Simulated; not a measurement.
# The cluster C₂Si₂: inputs that go wrong

Aim: try 2 inputs for the cluster C₂Si₂ as typed, read how each ends, and find what has to change.

Method: the settings change from run to run; program: unnamed code, Gaussian basis.

1 further run of the same task is left out (set aside as unsound or not needed).

**1. The molecule**

An earlier PBE-D4 in a triple-zeta def2 set relaxation fixed the geometry.

4 atoms, charge 0, spin multiplicity 1.

Atoms are counted from 1 here; the program's logs count them from 0.

Bond lengths: Si1–C3 1.845 Å, Si1–C4 1.845 Å, Si2–C3 1.845 Å, Si2–C4 1.845 Å, C3–C4 1.447 Å. Angles: C3–Si1–C4 46.2°, C3–Si2–C4 46.2°, Si1–C3–Si2 133.8°, Si1–C3–C4 66.9°, Si2–C3–C4 66.9°, Si1–C4–Si2 133.8°, Si1–C4–C3 66.9°, Si2–C4–C3 66.9°.

**2. Input 1**

Contents of in.yaml:

```yaml
crystal:
  periodic: [false, false, false]
  atoms:
    - {symbol: Si, position_ang: [-0.288020, 1.565343, -0.589991]}
    - {symbol: Si, position_ang: [0.287063, -1.565125, 0.591038]}
    - {symbol: C, position_ang: [-0.540885, -0.253269, -0.407914]}
    - {symbol: C, position_ang: [0.541842, 0.253062, 0.406877]}
basis:
  gaussian: {orbitals: def2-mTZVPP}
total_charge: -2
hamiltonian: {xc: {name: B97}}
scf: {omitted_lower_state_checks: [starts]}
output: {forces: true}
```

Run with:

```bash
$ dft run in.yaml --threads 4 --pin off --events-out ev --progress --plain --max-ram 3916MiB
```

Standard output:

```text
Functional definition: B97
  name "B97"
  cite "Becke, J. Chem. Phys. 107, 8554 (1997) doi:10.1063/1.475007"
  parameter cx = 0.1943
  parameter cx0 = 0.8094
  parameter cx1 = 0.5073
  parameter cx2 = 0.7481
  parameter css0 = 0.1737
  parameter css1 = 2.3487
  parameter css2 = -2.4868
  parameter cos0 = 0.9454
  parameter cos1 = 0.7471
  parameter cos2 = -4.5961
  exchange = spin_sum(e_x_unif_s*poly(b97_u_x, cx0, cx1, cx2)) + cx*exact_x
  correlation = spin_sum(e_c_pw_same_spin*poly(b97_u_same, css0, css1, css2))
      + integral(e_c_pw_opposite_spin*poly(b97_u_opposite, cos0, cos1, cos2))
these checks for a lower state are left out or cut short: starts
845 factors; integrals over basis functions are off by at most 9.4e-4 eV
mean field evaluation 1: about -17817.1435 eV, gradient 2.5e1 eV
mean field evaluation 2: about -17812.9623 eV, gradient 4.6e1 eV
mean field evaluation 4: about -17819.4372 eV, gradient 1.1e0 eV
mean field evaluation 8: about -17819.4575 eV, gradient 3.9e-2 eV
mean field evaluation 16: about -17819.4575 eV, gradient 4.6e-5 eV
mean field -17819.45747215 eV, -654.8529836393 hartree, gradient 4.6e-5 eV, S^2 0.000000; 0 other end points of the search recorded, 0 dependent functions left out
the calculation of the forces begins
reference -17819.45748862 eV, -654.8529842448 hartree; 21, 21 occupied and 71, 71 virtual orbitals, 845 factors
Total energy: -17819.45748862 eV, -654.8529842448 hartree
Atom 0 at    -0.288020     1.565343    -0.589991 Å, force    -0.222553     1.223278    -0.464235 eV/Å
Atom 1 at     0.287063    -1.565125     0.591038 Å, force     0.227205    -1.224062     0.459215 eV/Å
Atom 2 at    -0.540885    -0.253269    -0.407914 Å, force     0.139179     0.066810     0.108944 eV/Å
Atom 3 at     0.541842     0.253062     0.406877 Å, force    -0.143832    -0.066026    -0.103924 eV/Å
Dipole moment:    -0.000322     0.000071     0.000322 e Å
Checks for a lower state left out: starts
```

Run time: 1.5 s. Hardware: 4 threads of Arm Neoverse V2, shared host.

What is wrong: The run converged, but a converged run isn't a right one. The charge is far from anything that the molecule holds. It asks for charge -2; the species has 0. Its energy belongs to another ion. To mend it, type the charge that the molecule really has.

**3. Input 2**

Contents of in.yaml:

```yaml
crystal:
  periodic: [false, false, false]
  atoms:
    - {symbol: Si, position_ang: [-0.288020, 1.565343, -0.589991]}
    - {symbol: Si, position_ang: [0.287063, -1.565125, 0.591038]}
    - {symbol: C, position_ang: [-0.540885, -0.253269, -0.407914]}
    - {symbol: C, position_ang: [0.541842, 0.253062, 0.406877]}
basis:
  gaussian: {orbitals: cc-pVTZ-DK, final_grid: {core_spheres: 5, valence_spheres: 4, degree: 11}, nuclear_model: gaussian}
hamiltonian: {xc: {name: HF}, dispersion: rvv10}
scf: {omitted_lower_state_checks: [starts]}
```

Launched as before.

Standard output:

```text
Error: inconsistent input (hamiltonian.dispersion, hamiltonian.xc): `dispersion: rvv10` has no transferable b for PBE exchange — Sabatini et al. (2013) fitted b=6.3 to rPW86, and the PBE refits of Peng & Perdew (2017) are task-dependent (b=6.6 S22 / b=10.0 layered). Use `xc: {exchange: rpw86, correlation: pbe}` for the original rVV10 or `xc: r2scan` for the r²SCAN+rVV10 pairing
```

It took 0.05 s on 4 threads of Arm Neoverse V2, shared host.

**Diagnosis.** The program refused the input. The dispersion term doesn't go with the functional. Fix: leave the dispersion key out, or pick one that has parameters for this functional.

**4. Summary**

```tsv
input	level	ended	cause	time
1	B97/def2-mTZVPP	converged	the charge is far from anything that the molecule holds	1.5 s
2	HF/cc-pVTZ-DK	refused	the dispersion term doesn't go with the functional	0.05 s
```

In words: 1 converged, 1 refused. A refusal costs next to no computing time. The dangerous case is the input that converges on a wrong geometry, charge, spin, basis or grid: often only a look at the input shows it.
